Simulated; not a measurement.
In DFT-LDA with PAW potentials, Ir in the fcc (Cu type) structure (Fm-3m) relaxes to a = 3.811 Å. Ir has 12 nearest neighbours from 2.69 Å (cuboctahedral).

Electronic character: metallic (no gap).

The bulk modulus is 405 GPa. The relaxed-ion elastic constants in GPa are C11 = 672, C12 = 272, C44 = 293. The elastic constants imply a Debye temperature near 454 K.

Measured, for comparison: a (Å) 3.831 [static lattice; 0 K; as given in Daniel Mejia-Rodriguez, S. B. Trickey, Physical review. B. (2018), arXiv:1807.09216] against 3.811; B₀ (GPa) 365 [static lattice; 0 K; as given in H. Levämäki, M. P. J. Punkkinen, K. Kokko et al., Physical Review B (2014), arXiv:1402.3671] against 405; C11 (GPa) 590 [temperature not stated; as given in Michael J. Mehl, Dimitrios A. Papaconstantopoulos, Physical review. B, Condensed matter (1996), arXiv:mtrl-th/9602003] against 672. The calculation is for a static lattice.

The cell was relaxed with LDA under the symmetry of its start. The run is not spin-polarised. As this level gives no gap, shear constants depend on the k-mesh and smearing (Fermi–Dirac, 0.1 eV here). Spin–orbit coupling is left out wherever it is not named.

Potentials: the earlier of the program's two PAW sets. The files were generated under PBE; for other functionals the program regenerates the frozen cores, and for LDA and PBEsol the local potential too.
